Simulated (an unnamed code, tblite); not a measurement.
# Ladder of methods for the cohesive energy of rutile TiO2

Reference value: 6.67 eV/atom (measured, source: including zero-point vibrations (Debye, 530 K); free atoms averaged over J; as tabulated in Rościszewski et al. (1998), arXiv:cond-mat/9804139).

| level (code) | value (eV/atom) | cell (Å³/atom) | error (eV/atom) |
|---|---|---|---|
| GFN2-xTB (tblite) | 8.53 | 8.61 | +1.86 |
| LDA (unnamed code) | 8.09 | 10.06 | +1.42 |
| PBE (unnamed code) | 6.86 | 10.65 | +0.19 |
| r²SCAN (unnamed code) | 6.77 | 10.40 | +0.10 |
| Hartree–Fock (unnamed code) | 4.11 | 10.30 | -2.56 |

Leaving aside GFN2-xTB (doubt noted below), Hartree–Fock (doubt noted below): Closest of the ranked levels: r²SCAN (+0.10 eV/atom). Farthest off among them: LDA (+1.42 eV/atom). Within 0.3 eV/atom: PBE, r²SCAN.

Free atoms are spin-polarised, in the lowest state found; at levels without +SOC their spin–orbit coupling is left out.  GFN2-xTB: the free atoms are run in the same model without spin. GFN2-xTB: the method was fitted mainly to molecules. GFN2-xTB: the run uses a supercell at the zone centre in place of a k mesh. Hartree–Fock: the free atom's electronic state is in doubt. Each level is taken at its own relaxed cell. Cutoffs and k meshes differ between the levels. The unnamed code's density-functional and Hartree–Fock values are scalar-relativistic unless marked +SOC, with PAW data made under PBE.

Differences are worked out from the printed values.

The unnamed code is a first-principles code.
